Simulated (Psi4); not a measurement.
# C2H3N (acetonitrile): HF/3-21G

What is the vertical ionisation energy of C2H3N (acetonitrile) at HF/3-21G? 

The calculation is run with Psi4 1.11.

**Measured values to compare with.**

NIST CCCBDB quotes, for the gas: dipole moment 3.92 D.

The runs below are set against these values where they give the same quantity.

## Step 1: Starting point

C2H3N: 6 atoms, total charge 0, spin state singlet. SMILES: `CC#N`. The coordinates come from a PBE0-D4/def2-TZVP relaxation.

Bond lengths: C1–C2 1.449 Å, C2–N3 1.149 Å, C1–H4 1.091 Å, C1–H5 1.091 Å, C1–H6 1.091 Å. Angles: C1–C2–N3 180.0°, C2–C1–H4 110.1°, C2–C1–H5 110.1°, C2–C1–H6 110.1°, H4–C1–H5 108.8°, H4–C1–H6 108.8°, H5–C1–H6 108.8°.

## Step 2: Energy and gradient at HF/3-21G

input.dat reads:

```
memory 1600 MB

molecule molecule1 {
  0 1
  C     -0.280940     0.335300    -0.214270
  C      0.554920    -0.662210     0.423280
  N      1.217610    -1.453160     0.928690
  H      0.116120     0.582760    -1.199830
  H     -1.297020    -0.044950    -0.329220
  H     -0.310690     1.242250     0.391350
  symmetry c1
}

set {
  basis         3-21G
  puream        true
  e_convergence 1e-09
  d_convergence 1e-08
  scf_type      pk
}

energy_value, wavefunction = gradient('hf', return_wfn=True)
oeprop(wavefunction, 'MAYER_INDICES', 'QUADRUPOLE', 'LOWDIN_CHARGES', title='HF')
```

Command:

```bash
$ psi4 -n 1 input.dat output.dat
```

output.dat:

```text
[...]
  Running in c1 symmetry.
[...]
  Nuclear repulsion =   58.755196754850189
[...]
  Multiplicity = 1
[...]
  Nalpha       = 11
  Nbeta        = 11
[...]
    Number of basis functions: 33
[...]
   @RHF iter   1:  -131.10701229052592   -8.29450e-01   1.15272e-02 DIIS/ADIIS
[...]
   @RHF iter  11:  -131.19135300000369   -2.55795e-13   1.05113e-09 DIIS
[...]
    Orbital Energies [Eh]
    ---------------------
    Doubly Occupied:
       1A    -15.501758     2A    -11.223441     3A    -11.222579
       4A     -1.244731     5A     -1.040712     6A     -0.692064
       7A     -0.627574     8A     -0.627574     9A     -0.544046
      10A     -0.460184    11A     -0.460183
[...]
  @RHF Final Energy:  -131.19135300000369
   => Energetics <=
    Nuclear Repulsion Energy =             58.7551967548501892
    One-Electron Energy =                -292.6034072846233585
    Two-Electron Energy =                 102.6568575297694821
    Total Energy =                       -131.1913530000036872
[...]
  -Total Gradient:
     Atom            X                  Y                   Z
    ------   -----------------  -----------------  -----------------
       1        0.005468216646    -0.006521071295     0.004173245235
       2       -0.019254933847     0.022983341861    -0.014683794300
       3        0.016220731045    -0.019364911272     0.012368322351
       4        0.002548417503     0.000908244548    -0.005111266716
       5       -0.005189107167    -0.002529814324    -0.000343716621
       6        0.000206675820     0.004524210483     0.003597210051
[...]
 Multipole Moments:
 ------------------------------------------------------------------------------------
     Multipole            Electronic (a.u.)      Nuclear  (a.u.)        Total (a.u.)
 ------------------------------------------------------------------------------------
 L = 1.  Multiply by 2.5417464519 to convert [e a0] to [Debye]
 Dipole X            :          1.8096085           -2.6916652           -0.8820566
 Dipole Y            :         -2.1595608            3.2122445            1.0526837
 Dipole Z            :          1.3802814           -2.0530444           -0.6727629
 Magnitude           :                                                    1.5293060
 L = 2.  Multiply by 1.3450342976 to convert [e a0^2] to [Debye ang]
 Quadrupole XX       :        -53.6553667           39.8621544          -13.7932123
 Quadrupole XY       :         41.6436250          -40.8633563            0.7802687
[...]
```

It took 2.7 s on 1 thread of AMD EPYC 7R43 (Zen 3), shared host; peak memory 0.18 GiB.

## Step 3: The doublet cation: the energy at UHF/3-21G

c2h3n.dat reads:

```
memory 1600 MB

molecule mol {
  1 2
  C     -0.53089966     0.63362517    -0.40491162
  C      1.04864682    -1.25139554     0.79988327
  N      2.30094943    -2.74607442     1.75496975
  H      0.21943500     1.10125680    -2.26735010
  H     -2.45101258    -0.08494319    -0.62213563
  H     -0.58711901     2.34751228     0.73954432
  units au
  symmetry c1
  no_reorient
  no_com
}

set {
  reference     uhf
  puream        true
  e_convergence 1e-09
  d_convergence 1e-08
  scf_type      pk
  maxiter       100
}

E, wfn = energy("hf/3-21G", return_wfn=True)
oeprop(wfn, "WIBERG_LOWDIN_INDICES", "DIPOLE", "MAYER_INDICES")
```

Command:

```bash
$ psi4 c2h3n.dat c2h3n.out -n 1
```

c2h3n.out:

```text
[...]
  Running in c1 symmetry.
[...]
  Nuclear repulsion =   58.755196711164928
[...]
  Multiplicity = 2
[...]
  Nalpha       = 11
  Nbeta        = 10
[...]
    Number of basis functions: 33
[...]
   @UHF iter   1:  -130.69846122956613   -4.20899e-01   9.04711e-03 DIIS/ADIIS
[...]
   @UHF iter  18:  -130.77555753658839   -9.37916e-13   9.58797e-09 DIIS
[...]
   @S^2 Observed:                7.583369291E-01
[...]
    Orbital Energies [Eh]
    ---------------------
    Alpha Occupied:
       1A    -15.914353     2A    -11.640979     3A    -11.480085
       4A     -1.688263     5A     -1.328131     6A     -0.990485
       7A     -0.943814     8A     -0.914370     9A     -0.912187
      10A     -0.830864    11A     -0.806495
    Alpha Virtual:
      12A     -0.152794    13A     -0.119856    14A      0.032448
      15A      0.101231    16A      0.107087    17A      0.113971
      18A      0.295832    19A      0.606088    20A      0.627530
      21A      0.751673    22A      0.771209    23A      0.782086
      24A      0.841861    25A      1.010379    26A      1.041025
[...]
  @UHF Final Energy:  -130.77555753658839
   => Energetics <=
    Nuclear Repulsion Energy =             58.7551967111649276
    One-Electron Energy =                -285.2937378252120197
    Two-Electron Energy =                  95.7629835774586979
    Total Energy =                       -130.7755575365883942
  UHF NO Occupations:
  HONO-2 :    9  A 1.9995469
  HONO-1 :   10  A 1.9968110
[...]
 Multipole Moments:
 ------------------------------------------------------------------------------------
     Multipole            Electronic (a.u.)      Nuclear  (a.u.)        Total (a.u.)
 ------------------------------------------------------------------------------------
 L = 1.  Multiply by 2.5417464519 to convert [e a0] to [Debye]
 Dipole X            :        -16.2077214           16.3944324            0.1867109
 Dipole Y            :         19.3116880          -19.5653173           -0.2536293
 Dipole Z            :        -12.3810531           12.5046767            0.1236237
 Magnitude           :                                                    0.3383365
[...]
```

Run time: 2.8 s. Hardware: 1 thread of AMD EPYC 7R43 (Zen 3), shared host; peak memory 0.18 GiB.

## Step 4: Summary of results

At HF/3-21G:

| quantity | value |
| --- | --- |
| singlet C2H3N: total energy | -131.19135 Eh |
| singlet C2H3N: dipole moment | 3.89 D |
| singlet C2H3N: HOMO energy | -12.52 eV |
| singlet C2H3N: LUMO energy | 5.85 eV |
| singlet C2H3N: HOMO–LUMO gap | 18.37 eV |
| singlet C2H3N: largest force on an atom | 1.717 eV/Å |
| doublet cation: total energy | -130.77556 Eh |
| doublet cation: HOMO energy (highest over α and β) | -21.33 eV |
| doublet cation: LUMO energy (lowest over α and β) | -10.23 eV |
| doublet cation: ⟨S²⟩ | 0.758 |
| vertical ionisation energy (to the doublet cation) | 11.314 eV |

The vertical ionisation energy comes to 11.31 eV (1092 kJ/mol). The largest force (singlet C2H3N) is 1.72 eV/Å: the shape isn't a stationary point for this species at this level. −ε(HOMO) before ionisation, 12.52 eV, is 1.21 eV above this ionisation energy. At HF/3-21G: Experiment gives 3.92 D for the dipole moment (NIST CCCBDB), so the computed value is 0.03 D (0.8 %) too low.
